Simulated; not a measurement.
**PH3+ (doublet): one geometry, many settings at scale of all distances = 1.125**

Aim: run PH3+ (doublet) at one geometry under a spread of methods and options, and see what each costs and gives.

Program: an electronic-structure code, Gaussian basis. Level of theory: the settings change from run to run. These are calculated values, not measurements.

22 further runs of the same task are left out: 1 for a known fault of the program, 15 that didn't finish, 6 set aside as unsound or not needed.

**1. The geometry**

The geometry derives from a PBE0/def2-TZVP stationary point (not a proven minimum). All distances are scaled together.

4 atoms, charge 1, spin multiplicity 2.

Atoms are counted from 1 here; the program's logs count them from 0.

Bond lengths: P1–H2 1.580 Å, P1–H3 1.580 Å, P1–H4 1.580 Å. Angles: H2–P1–H3 113.3°, H2–P1–H4 113.3°, H3–P1–H4 113.3°.

**2. CISD/6-31G***

in.yaml reads:

```yaml
crystal:
  periodic: [false, false, false]
  atoms:
    - {symbol: P, position_ang: [0.000089, -0.000050, -0.037059]}
    - {symbol: H, position_ang: [1.523309, 0.016319, 0.383259]}
    - {symbol: H, position_ang: [-0.776710, 1.312633, 0.375950]}
    - {symbol: H, position_ang: [-0.749346, -1.327406, 0.379600]}
basis:
  gaussian: {orbitals: "6-31G*"}
total_charge: 1
magnetization: {spin_polarized: false, initial_magnetization: 1}
correlation: {active_space: {ras: {orbitals: [3, 1, 16], electrons: 7, max_holes: 2, max_particles: 2}, fixed_orbitals: true}}
accuracy: high
scf: {lower_state_search: full}
```

Launch:

```sh
> dft run in.yaml --threads 1 --pin off --events-out ev --progress --plain --max-ram 2393MiB
```

Log:

```text
Functional definition: HF
  name "HF"
  cite "Fock, Z. Phys. 61, 126 (1930) doi:10.1007/BF01340294"
  parent pbe
  exchange = exact_x
  correlation = 0
455 factors; integrals over basis functions are off by at most 3.8e-9 eV
mean field evaluation 1: about -9308.1679 eV, gradient 8.5e0 eV
mean field evaluation 2: about -9308.1787 eV, gradient 8.5e0 eV
mean field evaluation 4: about -9308.6207 eV, gradient 6.6e-1 eV
mean field evaluation 8: about -9308.6254 eV, gradient 1.5e-1 eV
mean field evaluation 16: about -9275.2989 eV, gradient 3.4e1 eV
mean field evaluation 32: about -9308.6257 eV, gradient 2.5e-8 eV
mean field -9308.62568782 eV, -342.0856844144 hartree, gradient 1.3e-8 eV, S^2 0.750000; 3 other end points of the search recorded, 0 dependent functions left out
reference -9308.62568782 eV, -342.0856844144 hartree; 9, 8 occupied and 16, 17 virtual orbitals, 455 factors
state -9311.76664722 eV, -342.2011125433 hartree
Total energy: -9311.76664722 eV, -342.2011125433 hartree
```

It took 0.45 s on 1 thread of Arm Neoverse V1, shared host.

From the report: 3,209 determinants.

**3. CCSDT/6-31G***

in.yaml reads:

```yaml
crystal:
  periodic: [false, false, false]
  atoms:
    - {symbol: P, position_ang: [0.000089, -0.000050, -0.037059]}
    - {symbol: H, position_ang: [1.523309, 0.016319, 0.383259]}
    - {symbol: H, position_ang: [-0.776710, 1.312633, 0.375950]}
    - {symbol: H, position_ang: [-0.749346, -1.327406, 0.379600]}
basis:
  gaussian: {orbitals: "6-31G*", fitting: {mean_field: def2-universal-jkfit}}
total_charge: 1
magnetization: {spin_polarized: true, initial_magnetization: 1}
hamiltonian: {xc: {name: PBE}}
correlation: {method: ccsdt, electrons: outside_noble_gas}
scf: {lower_state_search: off}
```

The command is unchanged.

Log:

```text
Functional definition: PBE
  name "PBE"
  cite "Perdew, Burke & Ernzerhof, Phys. Rev. Lett. 77, 3865 (1996) doi:10.1103/PhysRevLett.77.3865"
  parent pbe
  parameter kappa = 0.804
  parameter beta = 0.06672455060314922
  exchange = pbe_x(kappa = kappa, mu = beta*pi^2/3)
  correlation = pbe_c(beta = beta)
these checks for a lower state are left out or cut short: stability, starts, cluster_reference, orbital_swaps, neighbouring_geometries, increment
182 factors; integrals over basis functions are off by at most 1.2e-1 eV
mean field evaluation 1: about -9320.5739 eV, gradient 1.2e1 eV
mean field evaluation 2: about -9320.5741 eV, gradient 1.2e1 eV
mean field evaluation 4: about -9321.6717 eV, gradient 7.8e-1 eV
mean field evaluation 8: about -9321.6769 eV, gradient 1.1e-2 eV
mean field evaluation 16: about -9321.6769 eV, gradient 7.5e-7 eV
mean field -9321.67694972 eV, -342.5653094425 hartree, gradient 7.5e-7 eV, S^2 0.752903; 0 other end points of the search recorded, 0 dependent functions left out
5 core orbitals not correlated: weight in the atoms' cores, before any rotation towards them, 1.000 or more for the frozen orbitals, at most 0.000 for the correlated occupied ones
reference -9308.38274150 eV, -342.0767563017 hartree; 4, 3 occupied and 16, 17 virtual orbitals, 182 factors
second order -2.60475579 eV of doubles, -0.16074282 eV of singles
cycle   1  -3.22032523 eV  change   -4.6e-1 eV  update   5.9e-2
cycle   2  -3.49713968 eV  change   -2.8e-1 eV  update   2.6e-2
cycle   3  -3.52476699 eV  change   -2.8e-2 eV  update   7.6e-3
cycle   4  -3.53061350 eV  change   -5.8e-3 eV  update   3.5e-3
cycle   5  -3.53029637 eV  change    3.2e-4 eV  update   1.5e-3
cycle   6  -3.53083089 eV  change   -5.3e-4 eV  update   5.4e-4
cycle   7  -3.53108544 eV  change   -2.5e-4 eV  update   2.2e-4
cycle   8  -3.53097802 eV  change    1.1e-4 eV  update   7.9e-5
cycle   9  -3.53093984 eV  change    3.8e-5 eV  update   2.7e-5
cycle  10  -3.53096419 eV  change   -2.4e-5 eV  update   9.7e-6
cycle  11  -3.53096264 eV  change    1.5e-6 eV  update   3.4e-6
cycle  12  -3.53096217 eV  change    4.8e-7 eV  update   1.5e-6
cycle  13  -3.53096035 eV  change    1.8e-6 eV  update   5.5e-7
cycle  14  -3.53096064 eV  change   -2.9e-7 eV  update   2.0e-7
Total energy: -9311.91370214 eV, -342.2065167118 hartree
Checks for a lower state left out: stability, starts, cluster_reference, orbital_swaps, neighbouring_geometries, increment
```

It took 1.1 s on 1 thread of Arm Neoverse V1, shared host.

From the report: ⟨S²⟩ of the determinant 0.753 (pure doublet: 0.75); correlation -3.5310 eV; T1 0.016; largest double amplitude 0.06. The orbitals are Kohn-Sham ones, so correlation energy and T1 don't compare with those on Hartree-Fock orbitals.

**4. BCCD on ROHF/6-31G**

in.yaml reads:

```yaml
crystal:
  periodic: [false, false, false]
  atoms:
    - {symbol: P, position_ang: [0.000089, -0.000050, -0.037059]}
    - {symbol: H, position_ang: [1.523309, 0.016319, 0.383259]}
    - {symbol: H, position_ang: [-0.776710, 1.312633, 0.375950]}
    - {symbol: H, position_ang: [-0.749346, -1.327406, 0.379600]}
basis:
  gaussian: {orbitals: 6-31G, fitting: {mean_field: def2-universal-jkfit}}
total_charge: 1
magnetization: {spin_polarized: false, initial_magnetization: 1}
correlation: {method: bccd, electrons: outside_noble_gas, diis_vectors: 2}
```

Launched as before.

Log:

```text
Functional definition: HF
  name "HF"
  cite "Fock, Z. Phys. 61, 126 (1930) doi:10.1007/BF01340294"
  parent pbe
  exchange = exact_x
  correlation = 0
182 factors; integrals over basis functions are off by at most 1.2e-1 eV
mean field evaluation 1: about -9307.3009 eV, gradient 7.2e0 eV
mean field evaluation 2: about -9307.5676 eV, gradient 1.4e0 eV
mean field evaluation 4: about -9307.5839 eV, gradient 5.6e-2 eV
mean field evaluation 8: about -9307.5676 eV, gradient 1.4e0 eV
mean field -9307.58395104 eV, -342.0474012937 hartree, gradient 1.3e-6 eV, S^2 0.750000; 0 other end points of the search recorded, 0 dependent functions left out
mean field evaluation 16: about -9307.6187 eV, gradient 1.9e-1 eV
5 core orbitals not correlated: weight in the atoms' cores, before any rotation towards them, 1.000 or more for the frozen orbitals, at most 0.000 for the correlated occupied ones
reference -9307.58395104 eV, -342.0474012937 hartree; 4, 3 occupied and 10, 11 virtual orbitals, 182 factors
second order -1.60709933 eV of doubles, -0.01460141 eV of singles
cycle   1  -2.05179677 eV  change   -4.3e-1 eV  update   6.0e-2
cycle   2  -2.28490353 eV  change   -2.3e-1 eV  update   2.6e-2
cycle   3  -2.29685553 eV  change   -1.2e-2 eV  update   6.7e-3
cycle   4  -2.29912910 eV  change   -2.3e-3 eV  update   3.1e-3
cycle   5  -2.29935446 eV  change   -2.3e-4 eV  update   1.2e-3
cycle   6  -2.29965945 eV  change   -3.0e-4 eV  update   4.2e-4
cycle   7  -2.29992731 eV  change   -2.7e-4 eV  update   1.8e-4
cycle   8  -2.30009802 eV  change   -1.7e-4 eV  update   5.8e-5
cycle   9  -2.30014992 eV  change   -5.2e-5 eV  update   2.2e-5
cycle  10  -2.30016798 eV  change   -1.8e-5 eV  update   8.5e-6
cycle  11  -2.30017036 eV  change   -2.4e-6 eV  update   3.5e-6
Total energy: -9309.88412140 eV, -342.1319309952 hartree
```

It took 0.27 s on 1 thread of Arm Neoverse V1, shared host.

From the report: correlation -2.3002 eV; largest double amplitude 0.07.

**5. MP2 on ROHF/6-31G**

in.yaml, as its differences from that of step 4:

```diff
@@ -8,5 +8,6 @@
 basis:
-  gaussian: {orbitals: 6-31G, fitting: {mean_field: def2-universal-jkfit}}
+  gaussian: {orbitals: 6-31G}
 total_charge: 1
 magnetization: {spin_polarized: false, initial_magnetization: 1}
-correlation: {method: bccd, electrons: outside_noble_gas, diis_vectors: 2}
+correlation: {method: mp2, electrons: outside_noble_gas}
+output: {forces: true}
```

The command is unchanged.

Log:

```text
Functional definition: HF
  name "HF"
  cite "Fock, Z. Phys. 61, 126 (1930) doi:10.1007/BF01340294"
  parent pbe
  exchange = exact_x
  correlation = 0
236 factors; integrals over basis functions are off by at most 2.7e-4 eV
mean field evaluation 1: about -9307.3005 eV, gradient 7.2e0 eV
mean field evaluation 2: about -9307.3004 eV, gradient 7.2e0 eV
mean field evaluation 4: about -9307.5827 eV, gradient 3.7e-1 eV
mean field evaluation 8: about -9307.5837 eV, gradient 2.3e-6 eV
mean field -9307.58367401 eV, -342.0473911132 hartree, gradient 7.1e-6 eV, S^2 0.750000; 0 other end points of the search recorded, 0 dependent functions left out
mean field evaluation 16: about -9307.6184 eV, gradient 1.9e-1 eV
5 core orbitals not correlated: weight in the atoms' cores, before any rotation towards them, 1.000 or more for the frozen orbitals, at most 0.000 for the correlated occupied ones
reference -9307.58367401 eV, -342.0473911132 hartree; 4, 3 occupied and 10, 11 virtual orbitals, 236 factors
second order -1.60984332 eV of doubles, -0.01460128 eV of singles
the calculation of the forces begins
Total energy: -9309.20811861 eV, -342.1070883512 hartree
Atom 0 at     0.000089    -0.000050    -0.037059 Å, force    -0.004583     0.002586     1.904718 eV/Å
Atom 1 at     1.523309     0.016319     0.383259 Å, force    -2.347813    -0.025221    -0.640543 eV/Å
Atom 2 at    -0.776710     1.312633     0.375950 Å, force     1.197286    -2.023270    -0.629275 eV/Å
Atom 3 at    -0.749346    -1.327406     0.379600 Å, force     1.155109     2.045905    -0.634900 eV/Å
Dipole moment:    -0.000257     0.000145     0.106776 e Å
```

Wall time 0.18 s (1 thread of Arm Neoverse V1, shared host).

**6. NEVPT2(3,7)/6-31G**

in.yaml, as its differences from that of step 5:

```diff
@@ -11,3 +11,2 @@
 magnetization: {spin_polarized: false, initial_magnetization: 1}
-correlation: {method: mp2, electrons: outside_noble_gas}
-output: {forces: true}
+correlation: {method: sc_nevpt2, electrons: outside_noble_gas, active_space: {window: {electrons: 3, orbitals: 7}}}
```

The command is unchanged.

Log:

```text
Functional definition: HF
  name "HF"
  cite "Fock, Z. Phys. 61, 126 (1930) doi:10.1007/BF01340294"
  parent pbe
  exchange = exact_x
  correlation = 0
236 factors; integrals over basis functions are off by at most 2.7e-4 eV
mean field evaluation 1: about -9307.3005 eV, gradient 7.2e0 eV
mean field evaluation 2: about -9307.3004 eV, gradient 7.2e0 eV
mean field evaluation 4: about -9307.5827 eV, gradient 3.7e-1 eV
mean field evaluation 8: about -9307.5837 eV, gradient 2.3e-6 eV
mean field -9307.58367401 eV, -342.0473911132 hartree, gradient 7.1e-6 eV, S^2 0.750000; 0 other end points of the search recorded, 0 dependent functions left out
reference -9307.58367401 eV, -342.0473911132 hartree; 9, 8 occupied and 10, 11 virtual orbitals, 236 factors
state -9308.26912071 eV, -342.0725808145 hartree
state -9308.26912071 eV, -342.0725808145 hartree; corrected -9309.36191127 eV, -342.1127401269 hartree
Total energy: -9309.36191127 eV, -342.1127401269 hartree
```

It took 0.66 s on 1 thread of Arm Neoverse V1, shared host.

From the report: 96 determinants; active occupations 1.96, 1.00, 0.04, 0.00, 0.00, 0.00, 0.00.

**7. BCCD on UHF/6-31G***

in.yaml reads:

```yaml
crystal:
  periodic: [false, false, false]
  atoms:
    - {symbol: P, position_ang: [0.000089, -0.000050, -0.037059]}
    - {symbol: H, position_ang: [1.523309, 0.016319, 0.383259]}
    - {symbol: H, position_ang: [-0.776710, 1.312633, 0.375950]}
    - {symbol: H, position_ang: [-0.749346, -1.327406, 0.379600]}
basis:
  gaussian: {orbitals: "6-31G*"}
total_charge: 1
magnetization: {spin_polarized: true, initial_magnetization: 1}
correlation: {method: bccd, electrons: outside_noble_gas}
output: {forces: true}
```

Same command.

Log:

```text
Functional definition: HF
  name "HF"
  cite "Fock, Z. Phys. 61, 126 (1930) doi:10.1007/BF01340294"
  parent pbe
  exchange = exact_x
  correlation = 0
261 factors; integrals over basis functions are off by at most 9.5e-4 eV
mean field evaluation 1: about -9308.1664 eV, gradient 6.9e0 eV
mean field evaluation 2: about -9308.1815 eV, gradient 6.9e0 eV
mean field evaluation 4: about -9308.6778 eV, gradient 7.0e-1 eV
mean field evaluation 8: about -9308.6874 eV, gradient 2.4e-3 eV
mean field evaluation 16: about -9308.6874 eV, gradient 5.7e-6 eV
mean field -9308.68738711 eV, -342.0879518213 hartree, gradient 5.7e-6 eV, S^2 0.757027; 0 other end points of the search recorded, 0 dependent functions left out
5 core orbitals not correlated: weight in the atoms' cores, before any rotation towards them, 1.000 or more for the frozen orbitals, at most 0.000 for the correlated occupied ones
reference -9308.68738711 eV, -342.0879518213 hartree; 4, 3 occupied and 16, 17 virtual orbitals, 261 factors
second order -2.46483696 eV of doubles, -0.00000000 eV of singles
cycle   1  -2.97504959 eV  change   -5.1e-1 eV  update   5.8e-2
cycle   2  -3.19157104 eV  change   -2.2e-1 eV  update   2.3e-2
cycle   3  -3.20772500 eV  change   -1.6e-2 eV  update   5.8e-3
cycle   4  -3.20802279 eV  change   -3.0e-4 eV  update   2.2e-3
cycle   5  -3.20854410 eV  change   -5.2e-4 eV  update   1.1e-3
cycle   6  -3.20848075 eV  change    6.3e-5 eV  update   3.1e-4
cycle   7  -3.20861814 eV  change   -1.4e-4 eV  update   1.0e-4
cycle   8  -3.20858377 eV  change    3.4e-5 eV  update   3.2e-5
cycle   9  -3.20857710 eV  change    6.7e-6 eV  update   1.2e-5
cycle  10  -3.20858218 eV  change   -5.1e-6 eV  update   5.0e-6
cycle  11  -3.20858217 eV  change    9.3e-9 eV  update   1.9e-6
the calculation of the forces begins
Total energy: -9311.89596928 eV, -342.2058650411 hartree
Atom 0 at     0.000089    -0.000050    -0.037059 Å, force    -0.004822     0.002720     2.003930 eV/Å
Atom 1 at     1.523309     0.016319     0.383259 Å, force    -2.641517    -0.028312    -0.674318 eV/Å
Atom 2 at    -0.776710     1.312633     0.375950 Å, force     1.346895    -2.276217    -0.661641 eV/Å
Atom 3 at    -0.749346    -1.327406     0.379600 Å, force     1.299444     2.301808    -0.667970 eV/Å
Dipole moment:    -0.000238     0.000134     0.098803 e Å
```

Wall time 0.51 s (1 thread of Arm Neoverse V1, shared host).

From the report: ⟨S²⟩ of the determinant 0.757 (pure doublet: 0.75); correlation -3.2086 eV; largest double amplitude 0.06.

**8. All runs side by side**

Where basis and cores are those of an earlier FCI/6-31G run (-9309.9236 eV), and the state is the same kind, the miss against it is given.

| level | correlated | functions | energy (eV) | from FCI (meV) | time |
| --- | --- | --- | --- | --- | --- |
| CISD/6-31G* | outside noble gas | 25 | -9311.7666 |  | 0.45 s |
| CCSDT/6-31G* (on PBE orbitals) | outside noble gas | 25 | -9311.9137 |  | 1.1 s |
| BCCD on ROHF/6-31G | outside noble gas | 19 | -9309.8841 | 39.5 | 0.27 s |
| MP2 on ROHF/6-31G | outside noble gas | 19 | -9309.2081 | 715.5 | 0.18 s |
| NEVPT2(3,7)/6-31G | outside noble gas | 19 | -9309.3619 | 561.7 | 0.66 s |
| BCCD on UHF/6-31G* | outside noble gas | 25 | -9311.8960 |  | 0.51 s |

**9. What came out**

| quantity | value |
| --- | --- |
| runs | 6 |
| quickest | MP2 on ROHF/6-31G, 0.18 s |
| slowest | CCSDT/6-31G* (on PBE orbitals), 1.1 s |

In words: Total energies in different bases, with other cores or another treatment of relativity can't be set against each other. CCSDT/6-31G* (on PBE orbitals) took 6 times as long as MP2 on ROHF/6-31G; the jobs differ in more than the method. Among the correlated runs with a miss given, it spans +40 to +716 meV.
